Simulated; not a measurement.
# AlSiH (triplet): inputs that go wrong at a displaced geometry (v1)

3 inputs are run for AlSiH (triplet) as typed; the log has to tell whether the result can be used and what must change.

Computed with an electronic-structure code, Gaussian basis. Level: the settings change from run to run.

25 further runs of the same task are left out: 4 for a known fault of the program, 6 that didn't finish, 15 set aside as unsound or not needed. Runs told in other sessions of the task aren't counted.

### 1 The geometry

The geometry is a PBE0/def2-TZVP stationary point (not a proven minimum) with its atoms shifted at random (size 0.040 Å).

3 atoms, charge 0, spin multiplicity 3.

Atoms are counted from 1 here; the program's logs count them from 0.

Bond lengths: Si1–Al2 2.345 Å, Al2–H3 1.643 Å. Angles: Si1–Al2–H3 177.0°.

### 2 Attempt 1

File in.yaml:

```yaml
crystal:
  periodic: [false, false, false]
  atoms:
    - {symbol: Si, position_ang: [-0.015433, -0.009008, 2.110240]}
    - {symbol: Al, position_ang: [-0.016266, -0.025151, -0.234380]}
    - {symbol: H, position_ang: [0.031698, 0.034159, -1.875860]}
basis:
  gaussian: {orbitals: cc-pVDZ}
magnetization: {spin_polarized: false, initial_magnetization: 2}
correlation: {method: sc_nevpt2, electrons: outside_noble_gas, active_space: {window: {electrons: 8, orbitals: 5}}}
accuracy: high
scf: {lower_state_search: off}
output: {forces: true}
```

Run with:

```sh
$ dft run in.yaml --threads 1 --pin off --events-out ev --progress --plain --max-ram 2393MiB
```

What it wrote:

```text
Functional definition: HF
  name "HF"
  cite "Fock, Z. Phys. 61, 126 (1930) doi:10.1007/BF01340294"
  parent pbe
  exchange = exact_x
  correlation = 0
these checks for a lower state are left out or cut short: stability, starts, cluster_reference, orbital_swaps, neighbouring_geometries, increment
796 factors; integrals over basis functions are off by at most 3.5e-9 eV
mean field evaluation 1: about -14458.2437 eV, gradient 6.9e0 eV
mean field evaluation 2: about -14458.2470 eV, gradient 6.9e0 eV
mean field evaluation 4: about -14458.6908 eV, gradient 6.1e-1 eV
mean field evaluation 8: about -14458.6962 eV, gradient 3.2e-3 eV
mean field -14458.69617133 eV, -531.3472838399 hartree, gradient 1.8e-8 eV, S^2 2.000000; 0 other end points of the search recorded, 0 dependent functions left out
reference -14458.69617133 eV, -531.3472838399 hartree; 15, 13 occupied and 26, 28 virtual orbitals, 796 factors
state -14458.69617133 eV, -531.3472838400 hartree
state -14458.69617133 eV, -531.3472838400 hartree; corrected -14461.48581417 eV, -531.4498013235 hartree
the calculation of the forces begins
Error: an active orbital is full or empty, and SC-NEVPT2 has no forces then: leave it out of the active space
```

Run time: 0.9 s. Hardware: 1 thread of Arm Neoverse V1, shared host.

What is wrong: The run stopped with an error. It says: «an active orbital is full or empty, and SC-NEVPT2 has no forces then: leave it out of the active space». Cure: drop the forces, or choose an active space whose orbitals are all partly filled.

### 3 Attempt 2

File in.yaml:

```yaml
crystal:
  periodic: [false, false, false]
  atoms:
    - {symbol: Si, position_ang: [-0.015433, -0.009008, 2.110240]}
    - {symbol: Al, position_ang: [-0.016266, -0.025151, -0.234380]}
    - {symbol: H, position_ang: [0.031698, 0.034159, -1.875860]}
basis:
  gaussian: {orbitals: cc-pVDZ}
magnetization: {spin_polarized: false, initial_magnetization: 2}
correlation: {active_space: {window: {electrons: 4, orbitals: 4}, states: [{multiplicity: 3, weights: [1, 1]}], root: 5}}
```

Launched as before.

What it wrote:

```text
Error: the active space averages no state 5, counted from zero
```

Run time: 0.03 s. Hardware: 1 thread of Arm Neoverse V1, shared host.

**Diagnosis.** The run was refused. The root asked for lies beyond the states averaged. Cure: average more states or name a lower root.

### 4 Attempt 3

File in.yaml:

```yaml
crystal:
  periodic: [false, false, false]
  atoms:
    - {symbol: Si, position_ang: [-0.015433, -0.009008, 2.110240]}
    - {symbol: Al, position_ang: [-0.016266, -0.025151, -0.234380]}
    - {symbol: H, position_ang: [0.031698, 0.034159, -1.875860]}
basis:
  gaussian: {orbitals: cc-pVDZ}
magnetization: {spin_polarized: false, initial_magnetization: 3}
correlation: {method: fic_nevpt4_sd, electrons: outside_noble_gas, active_space: {window: {electrons: 4, orbitals: 3}}}
```

Launched as before.

What it wrote:

```text
Error: a molecule whose nuclei and cores have a total charge of 28 cannot have a net charge of 0 together with 3 unpaired electrons
```

It took 0.03 s on 1 thread of Arm Neoverse V1, shared host.

**Diagnosis.** The run was refused. The number of unpaired electrons doesn't fit the electron count. To mend it, make charge and initial_magnetization agree.

### 5 How the runs ended

| attempt | level | ended | cause | time |
| --- | --- | --- | --- | --- |
| 1 | NEVPT2(8,5)/cc-pVDZ | stopped by an error | an active orbital is full or empty, and SC-NEVPT2 has no forces then: leave it out of the active space | 0.9 s |
| 2 | CASSCF(4,4)/cc-pVDZ | refused | the root asked for lies beyond the states averaged | 0.03 s |
| 3 | NEVPT4(SD)(4,3)/cc-pVDZ | refused | the number of unpaired electrons doesn't fit the electron count | 0.03 s |

1 stopped by an error, 2 refused.
